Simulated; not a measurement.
# C3H5FO: one molecule under many settings, part 2 of 2

Gaussian basis; the settings change from run to run. Earlier steps stand in the parts before.

## 7. wB97M-V/x2c-TZVPPall

Options: charge +1, multiplicity 2, atoms shaken by 0.08 Å, a grid of angular degree 47, finite nuclei, a point charge of -1.00 e beside it, relativity set to scalar, the search for lower states set to light.

in.yaml reads:

```yaml
crystal:
  periodic: [false, false, false]
  atoms:
    - {symbol: F, position_ang: [-1.924301, -0.352386, -0.353868]}
    - {symbol: C, position_ang: [-0.923204, 0.140726, 0.368179]}
    - {symbol: C, position_ang: [0.229066, 0.348704, -0.525561]}
    - {symbol: C, position_ang: [0.866455, -0.554039, 0.300803]}
    - {symbol: O, position_ang: [-0.232357, -0.632699, 1.114464]}
    - {symbol: H, position_ang: [-1.519078, 1.080616, 0.883245]}
    - {symbol: H, position_ang: [0.090704, 0.205823, -1.605004]}
    - {symbol: H, position_ang: [0.742706, 1.409254, -0.466271]}
    - {symbol: H, position_ang: [1.777069, -0.089614, 0.879695]}
    - {symbol: H, position_ang: [1.107701, -1.761056, -0.157909]}
basis:
  gaussian: {orbitals: x2c-TZVPPall, final_grid: {core_spheres: 20, valence_spheres: 16, degree: 47}, nuclear_model: gaussian, point_charges: [{charge: -1.00, position_ang: [4.568, -0.284, -0.853]}]}
total_charge: 1
magnetization: {spin_polarized: true, initial_magnetization: 1}
hamiltonian: {xc: {name: wB97M-V}, pseudopotentials: {relativity: scalar}}
scf: {lower_state_search: light}
```

On the command line:

```sh
dft run in.yaml --threads 4 --pin off --events-out ev --progress --plain --max-ram 10444MiB
```

Log, cut to the lines that bear on the results:

```text
Functional definition: wB97M-V
  name "wB97M-V"
  cite "Mardirossian & Head-Gordon, J. Chem. Phys. 144, 214110 (2016) doi:10.1063/1.4952647"
  cite "Becke, J. Chem. Phys. 107, 8554 (1997) doi:10.1063/1.475007"
  cite "Vydrov & Van Voorhis, J. Chem. Phys. 133, 244103 (2010) doi:10.1063/1.3521275"
  # Of w^i u^j: cxij and so on, Table III.
[...]
  gx(w, u) = 1 - cx + cx01*u + cx10*w
  gss(w, u) = css00 + css04*u^4 + css10*w + css20*w^2 + css43*w^4*u^3
  gos(w, u) = cos00 + cos10*w + (cos20 + cos21*u)*w^2 + (cos60 + cos61*u)*w^6
[...]
      + integral(e_c_pw_mod_opposite_spin*gos(b97_w_opposite, b97_u_opposite)) + vv10(b, c)
1142 factors; their error is unknown
276 factors; integrals over basis functions are off by at most 1.0e-5 eV
[...]
mean field -7951.72407818 eV, -292.2204700009 hartree, gradient 3.9e-5 eV, S^2 0.756173; 2 other end points of the search recorded, 0 dependent functions left out
reference -7951.72411732 eV, -292.2204714394 hartree; 20, 19 occupied and 205, 206 virtual orbitals, 1142 factors
Total energy: -7951.72411732 eV, -292.2204714394 hartree
Relativity: scalar
```

Wall time 28 s (4 threads of Arm Neoverse V1, shared host); peak memory 1.1 GiB.

⟨S²⟩ 0.756.

## 8. B97M-V/def2-TZVPD

Options: atoms shaken by 0.03 Å.

in.yaml reads:

```yaml
crystal:
  periodic: [false, false, false]
  atoms:
    - {symbol: F, position_ang: [-1.984496, -0.463551, -0.420017]}
    - {symbol: C, position_ang: [-1.014260, 0.275223, 0.214289]}
    - {symbol: C, position_ang: [0.228812, 0.442784, -0.637668]}
    - {symbol: C, position_ang: [0.897793, -0.561313, 0.287238]}
    - {symbol: O, position_ang: [-0.284904, -0.685145, 1.056145]}
    - {symbol: H, position_ang: [-1.403203, 1.066926, 0.809082]}
    - {symbol: H, position_ang: [0.177449, 0.160511, -1.637588]}
    - {symbol: H, position_ang: [0.652805, 1.467135, -0.553624]}
    - {symbol: H, position_ang: [1.729039, -0.271967, 0.937384]}
    - {symbol: H, position_ang: [1.154740, -1.539568, -0.097893]}
basis:
  gaussian: {orbitals: def2-TZVPD}
hamiltonian: {xc: {name: B97M-V}}
output: {forces: true}
```

Launched as before.

Log, cut to the lines that bear on the results:

```text
Functional definition: B97M-V
  name "B97M-V"
  cite "Mardirossian & Head-Gordon, J. Chem. Phys. 142, 074111 (2015) doi:10.1063/1.4907719"
  cite "Becke, J. Chem. Phys. 107, 8554 (1997) doi:10.1063/1.475007"
  cite "Vydrov & Van Voorhis, J. Chem. Phys. 133, 244103 (2010) doi:10.1063/1.3521275"
  # Of w^i u^j: cxij and so on, Table III.
[...]
  gx(w, u) = cx00 + cx01*u + cx02*u^2 + (cx10 + cx11*u)*w
  gss(w, u) = css00 + css02*u^2 + css10*w + (css32*w^3 + css42*w^4)*u^2
  gos(w, u) = cos00 + cos01*u + cos03*u^3 + cos10*w + cos32*w^3*u^2
[...]
      + integral(e_c_pw_mod_opposite_spin*gos(b97_w_opposite, b97_u_opposite)) + vv10(b, c)
1158 factors; their error is unknown
[...]
mean field -7956.89827228 eV, -292.4106181269 hartree, gradient 8.8e-5 eV, S^2 0.000000; 0 other end points of the search recorded, 0 dependent functions left out
[...]
Atom 0 at    -1.984496    -0.463551    -0.420017 Å, force    -0.239855     0.922775     0.162660 eV/Å
Atom 1 at    -1.014260     0.275223     0.214289 Å, force     1.672295    -3.321988     0.132576 eV/Å
Atom 2 at     0.228812     0.442784    -0.637668 Å, force     1.151188     1.827662     1.671600 eV/Å
Atom 3 at     0.897793    -0.561313     0.287238 Å, force     0.284130    -0.425586     0.385745 eV/Å
Atom 4 at    -0.284904    -0.685145     1.056145 Å, force    -1.592778     1.164880     0.350112 eV/Å
Atom 5 at    -1.403203     1.066926     0.809082 Å, force    -0.693033     0.539150     0.063837 eV/Å
Atom 6 at     0.177449     0.160511    -1.637588 Å, force    -0.414904    -0.363292    -1.574482 eV/Å
Atom 7 at     0.652805     1.467135    -0.553624 Å, force    -0.251163    -0.715217    -0.233190 eV/Å
Atom 8 at     1.729039    -0.271967     0.937384 Å, force    -0.049849     0.456567    -0.384817 eV/Å
Atom 9 at     1.154740    -1.539568    -0.097893 Å, force     0.133970    -0.084951    -0.574041 eV/Å
Dipole moment:     0.353539     0.381389    -0.166628 e Å
```

Wall time 10 s (4 threads of Arm Neoverse V1, shared host).

Largest force 3.722 eV/Å, dipole 2.62 D.

## 9. B3LYP/cc-pVDZ

Set apart from the defaults: multiplicity 3, atoms shaken by 0.15 Å, D4 dispersion.

in.yaml reads:

```yaml
crystal:
  periodic: [false, false, false]
  atoms:
    - {symbol: F, position_ang: [-1.938531, -0.452106, -0.317179]}
    - {symbol: C, position_ang: [-0.832908, -0.113089, 0.612427]}
    - {symbol: C, position_ang: [0.049925, 0.385793, -0.420329]}
    - {symbol: C, position_ang: [1.072879, -0.428335, 0.252046]}
    - {symbol: O, position_ang: [-0.289811, -0.712189, 1.272222]}
    - {symbol: H, position_ang: [-1.554275, 0.977354, 0.783593]}
    - {symbol: H, position_ang: [0.115384, -0.225302, -1.624498]}
    - {symbol: H, position_ang: [0.560837, 1.510012, -0.744834]}
    - {symbol: H, position_ang: [1.816001, -0.143674, 0.972632]}
    - {symbol: H, position_ang: [1.131132, -1.776775, 0.216451]}
basis:
  gaussian: {orbitals: cc-pVDZ}
magnetization: {spin_polarized: true, initial_magnetization: 2}
hamiltonian: {xc: {name: B3LYP}, dispersion: d4}
output: {forces: true}
```

The command is unchanged.

Log, cut to the lines that bear on the results:

```text
Functional definition: B3LYP
  name "B3LYP"
  cite "Stephens, Devlin, Chabalowski & Frisch, J. Phys. Chem. 98, 11623 (1994) doi:10.1021/j100096a001"
  cite "Becke, Phys. Rev. A 38, 3098 (1988) doi:10.1103/PhysRevA.38.3098"
  cite "Lee, Yang & Parr, Phys. Rev. B 37, 785 (1988) doi:10.1103/PhysRevB.37.785"
  cite "Vosko, Wilk & Nusair, Can. J. Phys. 58, 1200 (1980) doi:10.1139/p80-159"
[...]
866 factors; integrals over basis functions are off by at most 1.2e-3 eV
[...]
mean field -7944.12227360 eV, -291.9411088352 hartree, gradient 1.4e-5 eV, S^2 2.008538; 0 other end points of the search recorded, 0 dependent functions left out
[...]
reference -7944.12246848 eV, -291.9411159970 hartree; 21, 19 occupied and 74, 76 virtual orbitals, 866 factors
Total energy: -7944.37943549 eV, -291.9505593606 hartree
Atom 0 at    -1.938531    -0.452106    -0.317179 Å, force    -1.998119    -1.717245     0.779251 eV/Å
Atom 1 at    -0.832908    -0.113089     0.612427 Å, force   -16.738549    15.635569   -15.675492 eV/Å
Atom 2 at     0.049925     0.385793    -0.420329 Å, force     7.485863     2.127219    -7.731161 eV/Å
Atom 3 at     1.072879    -0.428335     0.252046 Å, force     8.233126    -3.327257    -3.514412 eV/Å
Atom 4 at    -0.289811    -0.712189     1.272222 Å, force     5.751602   -15.812487    20.694400 eV/Å
Atom 5 at    -1.554275     0.977354     0.783593 Å, force     0.889604    -0.665879     0.722666 eV/Å
Atom 6 at     0.115384    -0.225302    -1.624498 Å, force    -1.468069     1.991152     3.361528 eV/Å
Atom 7 at     0.560837     1.510012    -0.744834 Å, force    -2.116846    -2.776073     1.478906 eV/Å
Atom 8 at     1.816001    -0.143674     0.972632 Å, force     0.389059     0.723432     0.318553 eV/Å
Atom 9 at     1.131132    -1.776775     0.216451 Å, force    -0.427671     3.821569    -0.434239 eV/Å
Dipole moment:     0.104548     0.308817     0.094527 e Å
```

Wall time 1.9 s (4 threads of Arm Neoverse V1, shared host).

Largest force 27.756 eV/Å, dipole 1.63 D, ⟨S²⟩ 2.009.

## 10. SVWN5/def2-SVP

This run has high accuracy.

in.yaml reads:

```yaml
crystal:
  periodic: [false, false, false]
  atoms:
    - {symbol: F, position_ang: [-1.996711, -0.435797, -0.413511]}
    - {symbol: C, position_ang: [-0.986617, 0.208215, 0.253697]}
    - {symbol: C, position_ang: [0.242404, 0.459259, -0.609931]}
    - {symbol: C, position_ang: [0.906637, -0.565269, 0.312823]}
    - {symbol: O, position_ang: [-0.298637, -0.667560, 1.098276]}
    - {symbol: H, position_ang: [-1.453480, 1.038283, 0.792181]}
    - {symbol: H, position_ang: [0.112814, 0.162012, -1.648619]}
    - {symbol: H, position_ang: [0.643455, 1.469705, -0.554567]}
    - {symbol: H, position_ang: [1.739952, -0.197708, 0.914871]}
    - {symbol: H, position_ang: [1.173382, -1.522239, -0.142321]}
basis:
  gaussian: {orbitals: def2-SVP}
hamiltonian: {xc: {name: SVWN5}}
accuracy: high
```

Same command.

Log:

```text
Functional definition: SVWN5
  name "SVWN5"
  cite "Dirac, Proc. Camb. Phil. Soc. 26, 376 (1930) doi:10.1017/S0305004100016108"
  cite "Slater, Phys. Rev. 81, 385 (1951) doi:10.1103/PhysRev.81.385"
  cite "Vosko, Wilk & Nusair, Can. J. Phys. 58, 1200 (1980) doi:10.1139/p80-159"
  exchange = slater_x
  correlation = vwn5_c
2312 factors; integrals over basis functions are off by at most 3.6e-9 eV
mean field evaluation 1: about -7881.4247 eV, gradient 5.4e1 eV
mean field evaluation 2: about -7873.7270 eV, gradient 8.0e1 eV
mean field evaluation 4: about -7888.1776 eV, gradient 6.1e0 eV
mean field evaluation 8: about -7888.2346 eV, gradient 4.7e-1 eV
mean field evaluation 16: about -7888.2351 eV, gradient 1.3e-4 eV
mean field -7888.23505088 eV, -289.8872912821 hartree, gradient 1.6e-8 eV, S^2 0.000000; 0 other end points of the search recorded, 0 dependent functions left out
reference -7888.23505378 eV, -289.8872913887 hartree; 20, 20 occupied and 75, 75 virtual orbitals, 2312 factors
Total energy: -7888.23505378 eV, -289.8872913887 hartree
```

Run time: 1.6 s. Hardware: 4 threads of Arm Neoverse V1, shared host.

## 11. All runs side by side

| level | charge | multiplicity | geometry | functions | energy (eV) | time |
| --- | --- | --- | --- | --- | --- | --- |
| SVWN5/6-31G | 0 | 3 | scaled | 55 | -7879.924 | 0.55 s |
| wB97X/def2-mTZVPP | 0 | 1 | relaxed | 130 | -7956.570 | 4 s |
| B2PLYP/6-31G* | 0 | 1 | relaxed | 85 | -7947.482 | 13 s |
| wB97M-V/def2-TZVPP | 1 | 2 | relaxed | 225 | -7945.340 | 39 s |
| revPBE/aug-cc-pVDZ | 0 | 1 | shaken | 160 | -7954.288 | 1.9 s |
| wB97M-V/x2c-TZVPPall | 1 | 2 | shaken, point charge | 225 | -7951.724 | 28 s |
| B97M-V/def2-TZVPD | 0 | 1 | shaken | 236 | -7956.898 | 10 s |
| B3LYP/cc-pVDZ | 0 | 3 | shaken | 95 | -7944.379 | 1.9 s |
| SVWN5/def2-SVP | 0 | 1 | relaxed | 95 | -7888.235 | 1.6 s |

## 12. What came out

What follows sums up all 2 parts.

```
                                         quantity                     value
                                             runs                         9
                                         quickest       SVWN5/6-31G, 0.55 s
                                          slowest  wB97M-V/def2-TZVPP, 39 s
spread of total energies, same state and geometry                   68.3 eV
                  dipole, same state and geometry            2.67 to 2.84 D
```

What this shows: wB97M-V/def2-TZVPP took 70 times as long as SVWN5/6-31G. The jobs differ in tasks and options as well as level. Total energies at one charge and spin differ by 68 eV between levels, so only differences within one level mean anything. At the PBE0-D4/def2-TZVP geometry and in the same state, runs without warnings or point charges leave forces up to 0.60 eV/Å (B2PLYP/6-31G*), against 3.7 eV/Å where the atoms were moved.
